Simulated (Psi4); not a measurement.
# ClF (chlorine monofluoride) at wB97X-V/cc-pVTZ

What is the vertical singlet–triplet gap of ClF (chlorine monofluoride) at wB97X-V/cc-pVTZ? 

Program for the calculation: Psi4 1.11.

1 further run of the same task is left out (set aside as unsound or not needed).

**The experiment to reproduce.**

From NIST CCCBDB, for the gas: dipole moment 0.88 D.

How close the calculation comes is told below.

## Step 1: The molecule

ClF has 2 atoms, charge 0, and is taken as a singlet. As SMILES, `FCl`. Geometry: relaxed at PBE0-D4/def2-TZVP.

Bond lengths: F1–Cl2 1.620 Å.

## Step 2: The energy at wB97X-V/cc-pVTZ

job.inp reads:

```
memory 1600 MB

molecule {
  F
  Cl 1 r2

  r2 = 1.61967
  symmetry c1
}

set globals {
  basis cc-pVTZ
  puream true
  e_convergence 1e-09
  d_convergence 1e-08
  scf_type pk
  dft_radial_points 99
  dft_spherical_points 590
}

e = energy('wb97x-v')
```

Run with:

```
$ psi4 job.inp job.out -n 1
```

job.out:

```text
[...]
  Running in c1 symmetry.
[...]
  Nuclear repulsion =   49.988030421326577
[...]
  Multiplicity = 1
[...]
  Nalpha       = 13
  Nbeta        = 13
[...]
    Number of basis functions: 64
[...]
   @RKS iter   1:  -559.88825869079039   -2.05066e-01   4.03937e-03 DIIS/ADIIS
[...]
   @RKS iter  10:  -559.91042146121913   -3.97904e-12   5.27010e-09 DIIS
[...]
    Orbital Energies [Eh]
    ---------------------
    Doubly Occupied:
       1A   -101.632339     2A    -24.812572     3A     -9.642986
       4A     -7.405870     5A     -7.386687     6A     -7.386687
       7A     -1.374156     8A     -0.960694     9A     -0.642778
      10A     -0.604626    11A     -0.604626    12A     -0.436083
      13A     -0.436083
[...]
  @RKS Final Energy:  -559.91042146121913
   => Energetics <=
    Nuclear Repulsion Energy =             49.9880304213265774
    One-Electron Energy =                -873.4997533801005147
    Two-Electron Energy =                 292.3814929229482686
    DFT Exchange-Correlation Energy =     -28.8900569356291719
    Empirical Dispersion Energy =           0.0000000000000000
    VV10 Nonlocal Energy =                  0.1098655102359003
    Total Energy =                       -559.9104214612190162
[...]
 Multipole Moments:
 ------------------------------------------------------------------------------------
     Multipole            Electronic (a.u.)      Nuclear  (a.u.)        Total (a.u.)
 ------------------------------------------------------------------------------------
 L = 1.  Multiply by 2.5417464519 to convert [e a0] to [Debye]
 Dipole X            :          0.0000000            0.0000000            0.0000000
 Dipole Y            :          0.0000000            0.0000000            0.0000000
 Dipole Z            :         -0.1079531            0.4680760            0.3601229
 Magnitude           :                                                    0.3601229
[...]
```

Wall time 19 s (1 thread of Intel Xeon Platinum 8259CL at 2.50GHz (Skylake/Cascade Lake), shared host); peak memory 0.65 GiB.

## Step 3: The triplet at the same level

job.json reads:

```json
{
  "schema_name": "qcschema_input",
  "schema_version": 1,
  "molecule": {
    "schema_name": "qcschema_molecule",
    "schema_version": 2,
    "symbols": ["F", "Cl"],
    "geometry": [0.0, 0.0, 0.05912953, 0.0, 0.0, 3.11986224],
    "molecular_charge": 0,
    "molecular_multiplicity": 3,
    "fix_symmetry": "c1",
    "fix_com": true,
    "fix_orientation": true
  },
  "driver": "energy",
  "model": {
    "method": "wb97x-v",
    "basis": "cc-pVTZ"
  },
  "keywords": {
    "reference": "uks",
    "puream": true,
    "e_convergence": 1e-09,
    "d_convergence": 1e-08,
    "scf_type": "pk",
    "dft_radial_points": 99,
    "dft_spherical_points": 590,
    "maxiter": 100
  }
}
```

Run with:

```
$ psi4 --qcschema job.json -n 1 --memory 1600MB
```

stdout:

```text
[...]
  Running in c1 symmetry.
[...]
  Nuclear repulsion =   49.988030480453162
[...]
  Multiplicity = 3
[...]
  Nalpha       = 14
  Nbeta        = 12
[...]
    Number of basis functions: 64
[...]
   @UKS iter   1:  -559.75953349283520   -7.63408e-02   4.49569e-03 DIIS/ADIIS
[...]
   @UKS iter  12:  -559.78712494057982   -1.05729e-11   7.38547e-09 DIIS
[...]
   @S^2 Observed:                2.006046348E+00
[...]
    Orbital Energies [Eh]
    ---------------------
    Alpha Occupied:
       1A   -101.642117     2A    -24.786010     3A     -9.652046
       4A     -7.412058     5A     -7.408468     6A     -7.393680
       7A     -1.376792     8A     -0.997065     9A     -0.680375
      10A     -0.628558    11A     -0.600460    12A     -0.486508
      13A     -0.447738    14A     -0.312214
    Alpha Virtual:
      15A      0.395709    16A      0.398413    17A      0.413412
      18A      0.476671    19A      0.490786    20A      0.492426
      21A      0.507528    22A      0.535107    23A      0.665136
      24A      0.891384    25A      0.905128    26A      0.918209
[...]
  @UKS Final Energy:  -559.78712494057982
   => Energetics <=
    Nuclear Repulsion Energy =             49.9880304804531619
    One-Electron Energy =                -873.4679918810572872
    Two-Electron Energy =                 292.4935155220504157
    DFT Exchange-Correlation Energy =     -28.9104438670392341
    Empirical Dispersion Energy =           0.0000000000000000
    VV10 Nonlocal Energy =                  0.1097648050131727
    Total Energy =                       -559.7871249405798153
[...]
 Multipole Moments:
 ------------------------------------------------------------------------------------
     Multipole            Electronic (a.u.)      Nuclear  (a.u.)        Total (a.u.)
 ------------------------------------------------------------------------------------
 L = 1.  Multiply by 2.5417464519 to convert [e a0] to [Debye]
 Dipole X            :         -0.0000000            0.0000000           -0.0000000
 Dipole Y            :          0.0000000            0.0000000            0.0000000
 Dipole Z            :        -53.2233811           53.5698238            0.3464428
 Magnitude           :                                                    0.3464428
[...]
```

The result, in JSON:

```text
{
 "driver": "energy",
 "model": {
  "method": "wb97x-v",
  "basis": "cc-pVTZ"
 },
 "success": true,
 "return_result": -559.7871249405798,
 "properties": {
  "calcinfo_nbasis": 64,
  "calcinfo_nmo": 64,
  "calcinfo_nalpha": 14,
  "calcinfo_nbeta": 12,
  "calcinfo_natom": 2,
  "nuclear_repulsion_energy": 49.98803048045316,
  "return_energy": -559.7871249405798,
  "scf_one_electron_energy": -873.4679918810573,
  "scf_two_electron_energy": 292.4935155220504,
  "scf_vv10_energy": 0.10976480501317275,
  "scf_xc_energy": -28.910443867039234,
  "scf_dipole_moment": [-9.204525168682283e-16, 4.4478790714813e-16, 0.3464427535440393],
  "scf_total_energy": -559.7871249405798,
  "scf_iterations": 12
 }
}
```

It took 24 s on 1 thread of Intel Xeon Platinum 8259CL at 2.50GHz (Skylake/Cascade Lake), shared host; peak memory 0.65 GiB.

## Step 4: Summary of results

At wB97X-V/cc-pVTZ:

| quantity | value |
| --- | --- |
| singlet: total energy | -559.91042 Eh |
| singlet: dipole moment | 0.92 D |
| singlet: HOMO energy | -11.87 eV |
| singlet: LUMO energy | -0.31 eV |
| singlet: HOMO–LUMO gap | 11.56 eV |
| triplet: total energy | -559.78712 Eh |
| triplet: dipole moment | 0.88 D |
| triplet: HOMO energy (highest over α and β) | -8.50 eV |
| triplet: LUMO energy (lowest over α and β) | -3.64 eV |
| triplet: ⟨S²⟩ | 2.006 |
| vertical energy of the triplet above the singlet | 3.355 eV |

At this shape the triplet lies 3.36 eV (324 kJ/mol) above the singlet. At wB97X-V/cc-pVTZ: Experiment gives 0.88 D for the dipole moment (NIST CCCBDB), so the computed value is 0.04 D (4 %) too high.
